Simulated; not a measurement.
Lattice thermal conductivity (direction average) of KCl in the rock salt structure from the phonon Boltzmann equation with three-phonon and isotope scattering, PBE; third-order constants from a 54-atom supercell out to 6.7 Å, harmonic mesh 6×6×6, k mesh 6×6×6, scattering mesh 15×15×15.

| T (K) | κ (W/m/K) |
|---|---|
| 200 | ? |
| 250 | 8.94 |
| 300 | 7.57 |
| 400 | 5.81 |
| 500 | 4.73 |
| 600 | 4.00 |
| 800 | 3.06 |

Fit a power law y = A x^b to κ (y) against T (x) over the rows shown, predict the withheld row, and say how far to trust it.

With u = ln x and v = ln y, the means are 6.085 and 1.672, Σ(u−ū)(v−v̄) = -0.8710 and Σ(u−ū)² = 0.9453, so the slope is -0.921 and the intercept 7.280. The largest residual of the fit, taken in κ itself and not in its logarithm, is 0.012 W/m/K. At x = 200 it predicts 11.0; the computed value is 10.9, so the extrapolation misses by about +0.1 (less than 1 %). The form of the fit is imposed, not derived, and one withheld row is a single test of it.

Computed at 300 K against measurement: lattice thermal conductivity 7.6 computed, 7.1 measured W/(m K) (+7 %; Cormac Toher, Corey Oses, Jose J. Plata et al., Physical Review Materials (2017), arXiv:1611.05714).  

Supercell, cutoff and meshes were set by a common rule and not converged for this crystal in particular.

No phase change or melting is allowed for: the numbers belong to this structure as given.
